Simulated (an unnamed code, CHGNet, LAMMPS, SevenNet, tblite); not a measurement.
## Rock-salt RbCl, cohesive energy

Reference value: 3.32 eV/atom (measured, zero-point energy (Debye) added; as tabulated in Doll and Stoll (1998), arXiv:cond-mat/9801031).

Problem. What do EIM, IPEA1-xTB, CHGNet 0.3.0, SevenNet-0, SevenNet-l3i5, LDA, PBE, PBEsol, B3LYP (VWN-RPA form), HSE06, PBE0, Hartree–Fock give, and how far is each from the reference?

Solution. 
```
level (code)                   value (eV/atom)  cell (Å³/atom)  error (eV/atom)
-----------------------------  ---------------  --------------  ---------------
EIM (LAMMPS)                              3.29           35.41            -0.03
IPEA1-xTB (tblite)                        4.86           28.51            +1.54
CHGNet 0.3.0                              2.83           37.40            -0.49
SevenNet-0                                2.54           37.81            -0.78
SevenNet-l3i5                             2.54           37.38            -0.78
LDA (unnamed code)                              3.47           32.42            +0.15
PBE (unnamed code)                              3.09           37.58            -0.23
PBEsol (unnamed code)                           3.21           35.02            -0.11
B3LYP (VWN-RPA form) (unnamed code)             3.00           38.23            -0.32
HSE06 (unnamed code)                            3.10           36.92            -0.22
PBE0 (unnamed code)                             3.10           36.85            -0.22
Hartree–Fock (unnamed code)                     2.55           40.73            -0.77
```

Leaving aside IPEA1-xTB (doubt noted below), CHGNet 0.3.0 (doubt noted below), SevenNet-0 (doubt noted below), SevenNet-l3i5 (doubt noted below): Of the ranked levels EIM (-0.03 eV/atom) comes nearest. Farthest off among them: Hartree–Fock (-0.77 eV/atom). Within 0.5 eV/atom: EIM, LDA, PBE, PBEsol, B3LYP (VWN-RPA form), HSE06, PBE0.

Free atoms are spin-polarised, in the lowest state found; at levels without +SOC their spin–orbit coupling is left out.  IPEA1-xTB: the free atoms are run in the same model without spin. IPEA1-xTB: this parameter set was refitted to ionisation energies, not structures. IPEA1-xTB: the run uses a supercell at the zone centre in place of a k mesh. CHGNet 0.3.0, SevenNet-0, SevenNet-l3i5: free atoms can lie outside what these potentials were trained on. CHGNet 0.3.0: the energies of CHGNet 0.3.0 can hold anion corrections fitted to measured formation enthalpies. Hartree–Fock: the cell is over a tenth larger than the published one, as this level leaves out electron correlation and with it the dispersion attraction between the ions. Each level is taken at its own relaxed cell. Cutoffs and k meshes differ between the levels. The unnamed code's density-functional and Hartree–Fock values are scalar-relativistic unless marked +SOC, with PAW data made under PBE.

Empirical potentials (EIM) are fitted to chosen data: where that held the value shown, agreement is built in, and what lay outside the fit can be far off. Machine-learned potentials (CHGNet 0.3.0, SevenNet-0, SevenNet-l3i5) are trained on DFT data: a solid inside that data is no test of them.

Differences are worked out from the printed values.

The unnamed code is a first-principles code.
